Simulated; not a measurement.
We consider CdCl₂ (R-3m, No. 166), described by r²SCAN0 (PAW).

Settings: plane-wave cutoff 520 eV, 8×8×8 k mesh, Fermi–Dirac smearing 0.01 eV, scalar-relativistic PAW data made under PBE.

Cell (relaxed with PBEsol):

```yaml
crystal:
  lattice:
    - [1.91034, 1.10294, 6.24767]
    - [-1.91034, 1.10294, 6.24767]
    - [0.00000, -2.20587, 6.24767]
  atoms:
    - { symbol: Cd, position: [0.00000, 0.00000, 0.00000] }
    - { symbol: Cl, position: [0.74277, 0.74277, 0.74277] }
    - { symbol: Cl, position: [0.25723, 0.25723, 0.25723] }
```

Q: What does this level give for the band gap and smallest direct gap on the k points sampled?

A: 
band gap: 6.26 eV (on the SCF k mesh)
smallest direct gap on the k points sampled: 6.31 eV

Measured, for comparison: band gap 5.7 eV (temperature not stated, not corrected to a static lattice, compiled measured gap; kind and temperature not stated; as tabulated in Kothakonda et al. (2022), arXiv:2208.02841).

Note: for a layered or molecular solid the relaxed cell lies over 5 % above the published volume, where the minimum can be shallow; the cell comes from a level without a dispersion term, which matters for the spacing of layers, chains or molecules; cell and atoms aren't relaxed at this level (largest force component 0.07 eV/Å, pressure 0.7 GPa).

Spin–orbit coupling is not included.
